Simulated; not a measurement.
# Formation enthalpy of some cubic alkali halides

Method: r²SCAN (PAW; the unnamed code). References are measured values at room or unstated temperature, uncorrected unless marked, so that the deviations hold thermal and zero-point effects besides the level's error.

Values in eV/atom.

```csv
solid,reference,r²SCAN,deviation (eV/atom)
rock-salt NaI,-1.492,-1.484,+0.008
CsCl-type CsI,-1.795,-1.780,+0.015
rock-salt KI,-1.699,-1.710,-0.011
CsCl-type CsCl,-2.295,-2.248,+0.047
rock-salt LiCl,-2.12,-2.071,+0.049
rock-salt KCl,-2.263,-2.238,+0.025
```

Over these 6 solids the mean deviation is +0.022 eV/atom, the mean absolute deviation 0.026 eV/atom (median 0.020 eV/atom), and the worst case rock-salt LiCl at +0.049 eV/atom; the value is too high in 5 of 6 cases.

Spin–orbit coupling is left out, also for the solids with elements from indium on (rock-salt NaI, CsCl-type CsI, rock-salt KI, CsCl-type CsCl); its size isn't shown.

Formation is from the elements' reference phases, gases as molecules.

Differences are worked out from the printed values.

The solid named is at each level's own relaxed cell; a reference phase can be a single point on another level's cell. The unnamed code's density-functional and Hartree–Fock values are scalar-relativistic unless marked +SOC, with PAW data made under PBE.

Not in this set, of the alkali halides with a reference value in our tables and a result at some level: 3 for a doubt noted on the run at r²SCAN; 3 for no value at r²SCAN (not run, a failed fit, an unstable or unbound cell, or a value held back for tests); 3 for a reference of another kind, counted apart. These can be a level's best or worst cases. At least 2 more with a reference value are held back for tests. Solids without a released value at any level aren't counted. Sums of energies from LAMMPS, tight-binding programs and other DFT programs aren't taken. Layered and molecular crystals are counted apart.

References as tabulated in NASA TM-4513; Wang et al. (2021), doi:10.1038/s41598-021-94550-5; Zhang et al. (2018), doi:10.1038/s41524-018-0065-z; Friedrich et al. (2018), arXiv:1811.08952.
